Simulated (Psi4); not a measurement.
# A workflow on O2 (oxygen)

We compute a geometry optimisation (UBLYP-D4/def2-SVP), then vibrational wavenumbers of O2 (oxygen). 

The results are computed with Psi4 1.11.

**Measured values to compare with.**

From Huber and Herzberg, Constants of Diatomic Molecules, for the gas: bond length 1.20752 Å.

The results are compared with them further down.

### 1 The structure to begin with

O2: 2 atoms, total charge 0, spin state triplet. As SMILES, `O=O`. Geometry: relaxed at PBE0-D4/def2-TZVP. The run starts from this shape.

Bond lengths: O1–O2 1.193 Å.

### 2 A structure relaxation at UBLYP-D4/def2-SVP (density fitting) (run 1)

File o2.xyz:

```xyz
2
O2
O      0.509550    -0.164850     0.262450
O     -0.509550     0.164850    -0.262450
```

File run_ase.py:

```python
import numpy as np
from ase.calculators.psi4 import Psi4
from ase.io import read
from ase.optimize import LBFGS

mol = read('o2.xyz')
calc = Psi4(atoms=mol, method='blyp-d4', basis='def2-SVP', memory='1600MB', num_threads=1, charge=0, multiplicity=3, label='psi4-calc', reference='uks')
mol.calc = calc

opt = LBFGS(mol)
done = opt.run(fmax=0.02, steps=40)
print('converged:', done)
for s, p in zip(mol.symbols, mol.positions):
    print(f'{s:2s} {p[0]:12.6f} {p[1]:12.6f} {p[2]:12.6f}')
```

Run with:

```sh
$ python run_ase.py
```

psi4-calc.dat:

```text
[...]
  Running in c1 symmetry.
[...]
  Nuclear repulsion =   27.654098618175727
[...]
  Multiplicity = 3
[...]
  Nalpha       = 9
  Nbeta        = 7
[...]
    Number of basis functions: 28
[...]
   @DF-UKS iter   1:  -150.18007640942503   -2.69328e-01   8.33944e-03 ADIIS/DIIS
[...]
   @DF-UKS iter   7:  -150.20163532523821   -9.29390e-12   9.88993e-09 DIIS
[...]
   @S^2 Observed:                2.003476807E+00
[...]
    Orbital Energies [Eh]
    ---------------------
    Alpha Occupied:
       1A    -18.924192     2A    -18.923732     3A     -1.166188
       4A     -0.718467     5A     -0.475708     6A     -0.475708
       7A     -0.474718     8A     -0.238894     9A     -0.238894
    Alpha Virtual:
      10A      0.146880    11A      0.677483    12A      0.759387
      13A      0.759387    14A      0.761360    15A      0.864336
      16A      0.874907    17A      0.874907    18A      1.109196
      19A      2.024731    20A      2.024731    21A      2.283599
      22A      2.283600    23A      2.553384    24A      2.553385
      25A      2.639356    26A      3.170675    27A      3.170675
[...]
  @DF-UKS Final Energy:  -150.20163532523821
   => Energetics <=
    Nuclear Repulsion Energy =             27.6540986181757269
    One-Electron Energy =                -261.0090815760698888
    Two-Electron Energy =                 100.1766719820535911
    DFT Exchange-Correlation Energy =     -17.0226568203861603
    Empirical Dispersion Energy =          -0.0006675290114831
    VV10 Nonlocal Energy =                  0.0000000000000000
    Total Energy =                       -150.2016353252382146
[...]
 Multipole Moments:
 ------------------------------------------------------------------------------------
     Multipole            Electronic (a.u.)      Nuclear  (a.u.)        Total (a.u.)
 ------------------------------------------------------------------------------------
 L = 1.  Multiply by 2.5417464519 to convert [e a0] to [Debye]
 Dipole X            :         -0.0000002            0.0000000           -0.0000002
 Dipole Y            :          0.0000001           -0.0000000            0.0000001
 Dipole Z            :         -0.0000001            0.0000000           -0.0000001
 Magnitude           :                                                    0.0000002
[...]
  -Total Gradient:
     Atom            X                  Y                   Z
    ------   -----------------  -----------------  -----------------
       1        0.000016670526    -0.000005393264     0.000008586363
       2       -0.000016670526     0.000005393264    -0.000008586363
[...]
```

Standard output:

```text
Step     Time          Energy          fmax
LBFGS:    0 hh:mm:ss    -4087.155926        2.533211
LBFGS:    1 hh:mm:ss    -4087.142225        2.462468
LBFGS:    2 hh:mm:ss    -4087.193860        0.335498
LBFGS:    3 hh:mm:ss    -4087.194659        0.055356
LBFGS:    4 hh:mm:ss    -4087.194680        0.001003
converged: True
O      0.523165    -0.169255     0.269462
O     -0.523165     0.169255    -0.269462
```

Wall time 12 s (1 thread of AMD EPYC 7R43 (Zen 3), shared host); peak memory 0.26 GiB.

The path in brief:

```csv
step,energy from the first frame kept (eV),largest force (eV/Å)
0,0.0000,2.5332
1,0.0137,2.4625
2,-0.0379,0.3355
3,-0.0387,0.0554
4,-0.0388,0.0010
```

After the run. Bond lengths: O1–O2 1.225 Å.

### 3 Vibrational wavenumbers at UBLYP-D4/def2-SVP (density fitting) (run 2)

File o2.sdf:

```

     RDKit          3D

  2  1  0  0  0  0  0  0  0  0999 V2000
    0.5232   -0.1693    0.2695 O   0  0  0  0  0  0  0  0  0  0  0  0
   -0.5232    0.1693   -0.2695 O   0  0  0  0  0  0  0  0  0  0  0  0
  2  1  2  0
M  END
$$$$
```

File run_ase.py:

```python
import numpy as np
from ase.calculators.psi4 import Psi4
from ase.io import read
from ase.vibrations import Vibrations

mol = read('o2.sdf')
calc = Psi4(atoms=mol, method='blyp-d4', basis='def2-SVP', memory='1600MB', num_threads=1, charge=0, multiplicity=3, label='calc', reference='uks')
mol.calc = calc

vib = Vibrations(mol, delta=0.01)
vib.run()
vib.summary()
```

Run with:

```sh
$ python run_ase.py
```

calc.dat:

```text
[...]
  Running in c1 symmetry.
[...]
  Nuclear repulsion =   27.750386022911496
[...]
  Multiplicity = 3
[...]
  Nalpha       = 9
  Nbeta        = 7
[...]
    Number of basis functions: 28
[...]
   @DF-UKS iter   1:  -150.17985222273251   -2.61264e-01   8.37864e-03 DIIS/ADIIS
[...]
   @DF-UKS iter   8:  -150.20161191652875   -1.13687e-13   1.63461e-09 DIIS
[...]
   @S^2 Observed:                2.003465609E+00
[...]
    Orbital Energies [Eh]
    ---------------------
    Alpha Occupied:
       1A    -18.923840     2A    -18.923380     3A     -1.169380
       4A     -0.717231     5A     -0.477050     6A     -0.477050
       7A     -0.475115     8A     -0.237638     9A     -0.237638
    Alpha Virtual:
      10A      0.152490    11A      0.677254    12A      0.759366
      13A      0.759366    14A      0.762141    15A      0.862085
      16A      0.874990    17A      0.874990    18A      1.109941
      19A      2.023730    20A      2.023730    21A      2.281270
      22A      2.281271    23A      2.555406    24A      2.555407
      25A      2.649802    26A      3.177980    27A      3.177980
[...]
  @DF-UKS Final Energy:  -150.20161191652875
   => Energetics <=
    Nuclear Repulsion Energy =             27.7503860229114956
    One-Electron Energy =                -261.1931826865598509
    Two-Electron Energy =                 100.2679192756337017
    DFT Exchange-Correlation Energy =     -17.0260669787257086
    Empirical Dispersion Energy =          -0.0006675497884049
    VV10 Nonlocal Energy =                  0.0000000000000000
    Total Energy =                       -150.2016119165287478
[...]
 Multipole Moments:
 ------------------------------------------------------------------------------------
     Multipole            Electronic (a.u.)      Nuclear  (a.u.)        Total (a.u.)
 ------------------------------------------------------------------------------------
 L = 1.  Multiply by 2.5417464519 to convert [e a0] to [Debye]
 Dipole X            :          0.0000002            0.0000000            0.0000002
 Dipole Y            :         -0.0000001            0.0000000           -0.0000001
 Dipole Z            :          0.0000001            0.0000000            0.0000001
 Magnitude           :                                                    0.0000003
[...]
  -Total Gradient:
     Atom            X                  Y                   Z
    ------   -----------------  -----------------  -----------------
       1       -0.005058653481     0.001636907550    -0.002557365907
       2        0.005058653481    -0.001636907550     0.002557365907
[...]
```

On the terminal:

```text
---------------------
  #    meV     cm^-1
---------------------
  0    0.0i      0.0i
  1    0.0       0.0
  2    0.0       0.0
  3    0.6       5.0
  4    1.9      15.6
  5  191.9    1547.7
---------------------
Zero-point energy: 0.097 eV
```

Run time: 23 s. Hardware: 1 thread of AMD EPYC 7R43 (Zen 3), shared host; peak memory 0.34 GiB.

### 4 Outcome

| quantity | value |
| --- | --- |
| run 1, UBLYP-D4/def2-SVP: total energy at the end | -150.20164 Eh |
| run 1, UBLYP-D4/def2-SVP: dipole moment | 0.00 D |
| run 1, UBLYP-D4/def2-SVP: HOMO energy (highest over α and β) | -6.50 eV |
| run 1, UBLYP-D4/def2-SVP: LUMO energy (lowest over α and β) | -4.19 eV |
| run 1, UBLYP-D4/def2-SVP: bond length | 1.225 Å |
| run 1, UBLYP-D4/def2-SVP: dispersion energy | -1.75 kJ/mol |
| run 1, UBLYP-D4/def2-SVP: ⟨S²⟩ | 2.003 |

**Reading.** The optimisation (run 1, UBLYP-D4/def2-SVP) took 4 steps and changed the energy by -0.039 eV. Experiment gives 1.208 Å for the bond length (Huber and Herzberg, Constants of Diatomic Molecules), so the computed value is 0.017 Å (1.4 %) too high.
